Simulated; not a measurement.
**CHB (triplet): one geometry, many settings at distance B1–C2 = 1.824 Å**

Aim: run CHB (triplet) at one geometry under a spread of methods and options, and see what each costs and gives.

Method: the settings change from run to run; program: unnamed code, Gaussian basis.

25 further runs of the same task are left out: 2 for a mislabelled method, 1 for a known fault of the program, 18 that didn't finish, 4 set aside as unsound or not needed.

### 1 The geometry

The geometry derives from a PBE0/def2-TZVP stationary point (not a proven minimum). One bond is set to the value named and the two fragments are kept rigid.

3 atoms, charge 0, spin multiplicity 3.

Atoms are counted from 1 here; the program's logs count them from 0.

Bond lengths: C2–H3 1.071 Å.

### 2 BCCD(T)/6-31G

The input, in.yaml:

```yaml
crystal:
  periodic: [false, false, false]
  atoms:
    - {symbol: B, position_ang: [0.000000, 0.000000, 1.572934]}
    - {symbol: C, position_ang: [0.000000, 0.000000, -0.251066]}
    - {symbol: H, position_ang: [0.000000, 0.000000, -1.321868]}
basis:
  gaussian: {orbitals: 6-31G}
magnetization: {spin_polarized: false, initial_magnetization: 2}
hamiltonian: {xc: {name: PBE}, pseudopotentials: {relativity: none}}
correlation: {method: bccd_t, electrons: all}
```

On the command line:

```bash
dft run in.yaml --threads 1 --pin off --events-out ev --progress --plain --max-ram 2393MiB
```

Standard output (excerpt; [...] marks lines left out):

```text
Functional definition: PBE
  name "PBE"
  cite "Perdew, Burke & Ernzerhof, Phys. Rev. Lett. 77, 3865 (1996) doi:10.1103/PhysRevLett.77.3865"
  parent pbe
[...]
285 factors; integrals over basis functions are off by at most 2.9e-4 eV
[...]
mean field -1718.82424753 eV, -63.1656260360 hartree, gradient 5.4e-7 eV, S^2 2.000000; 3 other end points of the search recorded, 0 dependent functions left out
[...]
reference -1710.68165855 eV, -62.8663914102 hartree; 7, 5 occupied and 13, 15 virtual orbitals, 285 factors
second order -2.86693486 eV of doubles, -0.41211440 eV of singles
cycle   1  -3.67482799 eV  change   -4.0e-1 eV  update   8.8e-2
[...]
cycle  11  -4.03560767 eV  change   -8.2e-6 eV  update   1.1e-5
perturbative correction -0.10488339 eV, -0.0038543936 hartree
Total energy: -1714.82214961 eV, -63.0185516501 hartree
```

Wall time 1.1 s (1 thread of Arm Neoverse V2, shared host).

From the report: correlation -4.1405 eV; largest double amplitude 0.09.

### 3 CASSCF(2,10)/6-31G

Changes to in.yaml since step 2:

```diff
@@ -9,3 +9,2 @@
 magnetization: {spin_polarized: false, initial_magnetization: 2}
-hamiltonian: {xc: {name: PBE}, pseudopotentials: {relativity: none}}
-correlation: {method: bccd_t, electrons: all}
+correlation: {active_space: {window: {electrons: 2, orbitals: 10}, states: [{multiplicity: 3, weights: [0.5, 1]}], root: 1}}
```

Launched as before.

Standard output:

```text
Functional definition: HF
  name "HF"
  cite "Fock, Z. Phys. 61, 126 (1930) doi:10.1007/BF01340294"
  parent pbe
  exchange = exact_x
  correlation = 0
443 factors; integrals over basis functions are off by at most 7.1e-8 eV
mean field evaluation 1: about -1710.4444 eV, gradient 9.2e0 eV
mean field evaluation 2: about -1710.4453 eV, gradient 9.2e0 eV
mean field evaluation 4: about -1711.1410 eV, gradient 1.1e0 eV
mean field evaluation 8: about -1711.1521 eV, gradient 9.9e-5 eV
mean field evaluation 16: about -1708.7250 eV, gradient 3.7e-2 eV
mean field evaluation 32: about -1708.4443 eV, gradient 7.0e0 eV
mean field -1711.15205662 eV, -62.8836782204 hartree, gradient 1.8e-6 eV, S^2 2.000000; 5 other end points of the search recorded, 0 dependent functions left out
reference -1711.15205662 eV, -62.8836782204 hartree; 7, 5 occupied and 13, 15 virtual orbitals, 443 factors
state -1710.78496137 eV, -62.8701877187 hartree
state -1706.85632659 eV, -62.7258130533 hartree
Total energy: -1706.85632659 eV, -62.7258130533 hartree
```

Run time: 1.9 s. Hardware: 1 thread of Arm Neoverse V2, shared host.

From the report: 100 determinants; active occupations (of the averaged states) 0.66, 0.66, 0.34, 0.34, 0.00, 0.00, 0.00, 0.00, 0.00, 0.00.

### 4 NEVPT2(2,5)/6-31G

Changes to in.yaml since step 3:

```diff
@@ -9,2 +9,4 @@
 magnetization: {spin_polarized: false, initial_magnetization: 2}
-correlation: {active_space: {window: {electrons: 2, orbitals: 10}, states: [{multiplicity: 3, weights: [0.5, 1]}], root: 1}}
+correlation: {method: sc_nevpt2, electrons: outside_noble_gas, active_space: {window: {electrons: 2, orbitals: 5}}}
+accuracy: high
+scf: {lower_state_search: light}
```

Same command.

Standard output (excerpt; [...] marks lines left out):

```text
Functional definition: HF
  name "HF"
  cite "Fock, Z. Phys. 61, 126 (1930) doi:10.1007/BF01340294"
  parent pbe
[...]
461 factors; integrals over basis functions are off by at most 3.1e-9 eV
[...]
mean field -1711.15205663 eV, -62.8836782206 hartree, gradient 8.5e-9 eV, S^2 2.000000; 5 other end points of the search recorded, 0 dependent functions left out
reference -1711.15205663 eV, -62.8836782206 hartree; 7, 5 occupied and 13, 15 virtual orbitals, 461 factors
state -1711.30675024 eV, -62.8893631059 hartree
state -1711.30675024 eV, -62.8893631059 hartree; corrected -1713.61127730 eV, -62.9740529132 hartree
state -1708.93644210 eV, -62.8022558885 hartree
state -1708.93644210 eV, -62.8022558885 hartree; corrected -1711.79663151 eV, -62.9073659105 hartree
state -1711.30675024 eV, -62.8893631059 hartree; corrected -1713.61127730 eV, -62.9740529132 hartree
WARN: 1 active orbitals are nearly empty or full. The corrections depend on them more than the energy does, and are more stable in an active space without them
Total energy: -1713.61127730 eV, -62.9740529132 hartree
```

It took 0.63 s on 1 thread of Arm Neoverse V2, shared host.

From the report: 8 determinants; active occupations 0.99, 0.99, 0.01, 0.01, 0.00. The report marks this result as in doubt.

### 5 MRCISD+Q(2,6)/6-31G

The input, in.yaml:

```yaml
crystal:
  periodic: [false, false, false]
  atoms:
    - {symbol: B, position_ang: [0.000000, 0.000000, 1.572934]}
    - {symbol: C, position_ang: [0.000000, 0.000000, -0.251066]}
    - {symbol: H, position_ang: [0.000000, 0.000000, -1.321868]}
basis:
  gaussian: {orbitals: 6-31G, point_charges: [{charge: 0.50, position_ang: [2.779, 0.578, 0.010]}]}
magnetization: {spin_polarized: false, initial_magnetization: 2}
correlation: {method: fic_mrcisd_q, electrons: valence, active_space: {window: {electrons: 2, orbitals: 6}, states: [{multiplicity: 3, weights: [1, 1, 1]}], root: 1}}
```

The command is unchanged.

Standard output (excerpt; [...] marks lines left out):

```text
Functional definition: HF
  name "HF"
  cite "Fock, Z. Phys. 61, 126 (1930) doi:10.1007/BF01340294"
  parent pbe
[...]
443 factors; integrals over basis functions are off by at most 7.1e-8 eV
[...]
mean field -1711.18100048 eV, -62.8847418875 hartree, gradient 1.2e-6 eV, S^2 2.000000; 5 other end points of the search recorded, 0 dependent functions left out
reference -1711.18100048 eV, -62.8847418875 hartree; 7, 5 occupied and 13, 15 virtual orbitals, 443 factors
state -1710.79391891 eV, -62.8705169023 hartree
state -1706.80315741 eV, -62.7238591221 hartree
state -1706.68613822 eV, -62.7195587460 hartree
contracted CI cycle   1: correlation 0.00000000 eV, 0.0000000000 hartree, residual 1.20e1 eV
contracted CI cycle   2: correlation -3.21975605 eV, -0.1183238522 hartree, residual 3.08e0 eV
contracted CI cycle   3: correlation -3.49492513 eV, -0.1284361297 hartree, residual 1.13e0 eV
[...]
contracted CI cycle  44: correlation -2.87800884 eV, -0.1057648740 hartree, residual 6.49e-4 eV
contracted CI cycle  45: correlation -2.87800885 eV, -0.1057648745 hartree, residual 3.29e-4 eV
contracted CI cycle  46: correlation -2.87800886 eV, -0.1057648747 hartree, residual 2.24e-4 eV
contracted CI cycle  47: correlation -2.87800886 eV, -0.1057648749 hartree, residual 2.10e-4 eV
contracted CI cycle  48: correlation -2.87800887 eV, -0.1057648750 hartree, residual 3.28e-4 eV
contracted CI cycle  49: correlation -2.87800885 eV, -0.1057648743 hartree, residual 9.07e-4 eV
contracted CI cycle  50: correlation -2.87800886 eV, -0.1057648748 hartree, residual 1.91e-4 eV
contracted CI cycle  51: correlation -2.87800886 eV, -0.1057648748 hartree, residual 8.77e-5 eV
contracted CI cycle  52: correlation -2.87800886 eV, -0.1057648748 hartree, residual 5.17e-5 eV
state -1706.68613822 eV, -62.7195587460 hartree; corrected -1709.89451249 eV, -62.8374643258 hartree
Total energy: -1710.02518212 eV, -62.8422663462 hartree
```

Wall time 1.8 s (1 thread of Arm Neoverse V2, shared host).

From the report: 36 determinants; active occupations (of the averaged states) 0.82, 0.50, 0.49, 0.18, 0.00, 0.00.

### 6 BCCD on UHF/6-31G

The input, in.yaml:

```yaml
crystal:
  periodic: [false, false, false]
  atoms:
    - {symbol: B, position_ang: [0.000000, 0.000000, 1.572934]}
    - {symbol: C, position_ang: [0.000000, 0.000000, -0.251066]}
    - {symbol: H, position_ang: [0.000000, 0.000000, -1.321868]}
basis:
  gaussian: {orbitals: 6-31G}
magnetization: {spin_polarized: true, initial_magnetization: 2}
correlation: {method: bccd, electrons: outside_noble_gas}
```

Launched as before.

Standard output (excerpt; [...] marks lines left out):

```text
Functional definition: HF
  name "HF"
  cite "Fock, Z. Phys. 61, 126 (1930) doi:10.1007/BF01340294"
  parent pbe
[...]
285 factors; integrals over basis functions are off by at most 2.9e-4 eV
[...]
mean field -1711.42972099 eV, -62.8938821975 hartree, gradient 6.4e-6 eV, S^2 2.247327; 13 other end points of the search recorded, 0 dependent functions left out
determinant -1711.42972099 eV, -62.8938821975 hartree, with singles and doubles -1714.65424060 eV, -63.0123811075 hartree
determinant -1709.82364060 eV, -62.8348598318 hartree, with singles and doubles -1713.29469930 eV, -62.9624188864 hartree
determinant -1709.78712387 eV, -62.8335178670 hartree, with singles and doubles -1713.32010527 eV, -62.9633525388 hartree
determinant -1709.23565981 eV, -62.8132519364 hartree, with singles and doubles -1713.67665530 eV, -62.9764555104 hartree
determinant -1708.89643705 eV, -62.8007857299 hartree, with singles and doubles -1713.40324708 eV, -62.9664079438 hartree
determinant -1708.76194655 eV, -62.7958432953 hartree, with singles and doubles -1711.59566669 eV, -62.8999805896 hartree
2 core orbitals not correlated: weight in the atoms' cores, before any rotation towards them, 1.000 or more for the frozen orbitals, at most 0.000 for the correlated occupied ones
reference -1711.42972099 eV, -62.8938821975 hartree; 5, 3 occupied and 13, 15 virtual orbitals, 285 factors
second order -2.19224011 eV of doubles, -0.00000000 eV of singles
cycle   1  -3.26620650 eV  change   -4.2e-2 eV  update   2.4e-2
[...]
cycle  16  -3.23004954 eV  change    3.7e-6 eV  update   6.2e-6
WARN: the results are in doubt because among natural orbitals full CI differs from the method by -0.084 eV
Total energy: -1714.65977053 eV, -63.0125843288 hartree
In doubt: among natural orbitals full CI differs from the method by -0.084 eV
```

Wall time 0.82 s (1 thread of Arm Neoverse V2, shared host).

From the report: ⟨S²⟩ of the determinant 2.247 (pure triplet: 2.00); correlation -3.2300 eV; largest double amplitude 0.09. Mind the lines of doubt at the end of the log.

### 7 CASCI(2,7)/6-31G*

The input, in.yaml:

```yaml
crystal:
  periodic: [false, false, false]
  atoms:
    - {symbol: B, position_ang: [0.000000, 0.000000, 1.572934]}
    - {symbol: C, position_ang: [0.000000, 0.000000, -0.251066]}
    - {symbol: H, position_ang: [0.000000, 0.000000, -1.321868]}
basis:
  gaussian: {orbitals: "6-31G*"}
magnetization: {spin_polarized: false, initial_magnetization: 2}
correlation: {active_space: {window: {electrons: 2, orbitals: 7}, fixed_orbitals: true}}
output: {forces: true}
```

Launched as before.

Standard output (excerpt; [...] marks lines left out):

```text
Functional definition: HF
  name "HF"
  cite "Fock, Z. Phys. 61, 126 (1930) doi:10.1007/BF01340294"
  parent pbe
[...]
318 factors; integrals over basis functions are off by at most 5.7e-4 eV
[...]
mean field -1711.48433734 eV, -62.8958893115 hartree, gradient 2.8e-6 eV, S^2 2.000000; 5 other end points of the search recorded, 0 dependent functions left out
reference -1711.48433734 eV, -62.8958893115 hartree; 7, 5 occupied and 25, 27 virtual orbitals, 318 factors
state -1711.51862194 eV, -62.8971492472 hartree
[...]
Total energy: -1711.51862194 eV, -62.8971492472 hartree
Atom 0 at     0.000000     0.000000     1.572934 Å, force     0.000000     0.000000    -4.435304 eV/Å
Atom 1 at     0.000000     0.000000    -0.251066 Å, force    -0.000000     0.000000     4.528548 eV/Å
Atom 2 at     0.000000     0.000000    -1.321868 Å, force    -0.000000     0.000000    -0.093244 eV/Å
Dipole moment:     0.000000     0.000000    -0.295249 e Å
```

Run time: 0.27 s. Hardware: 1 thread of Arm Neoverse V2, shared host.

From the report: 8 determinants; active occupations 1.00, 1.00, 0.00, 0.00, 0.00, 0.00, 0.00.

### 8 All runs side by side

Where basis and cores are those of an earlier FCI/6-31G run (-1714.8000 eV), and the state is the same kind, the miss against it is given. † marks a result that the program doubts.

```tsv
level	correlated	functions	energy (eV)	from FCI (meV)	time
BCCD(T)/6-31G (on PBE orbitals)	all	20	-1714.8221		1.1 s
CASSCF(2,10)/6-31G (excited root 1 of an average)		20	-1706.8563		1.9 s
NEVPT2(2,5)/6-31G †	outside noble gas	20	-1713.6113	1188.7	0.63 s
MRCISD+Q(2,6)/6-31G (excited root 1 of an average, beside a point charge)	valence	20	-1710.0252		1.8 s
BCCD on UHF/6-31G †	outside noble gas	20	-1714.6598	140.2	0.82 s
CASCI(2,7)/6-31G*		32	-1711.5186		0.27 s
```

### 9 What came out

| quantity | value |
| --- | --- |
| runs | 6 |
| quickest | CASCI(2,7)/6-31G*, 0.27 s |
| slowest | CASSCF(2,10)/6-31G (excited root 1 of an average), 1.9 s |

In words: Total energies in different bases, with other cores or another treatment of relativity can't be set against each other. CASSCF(2,10)/6-31G (excited root 1 of an average) took 7 times as long as CASCI(2,7)/6-31G*; the jobs differ in more than the method. Among the correlated runs with a miss given, it spans +140 to +1189 meV.
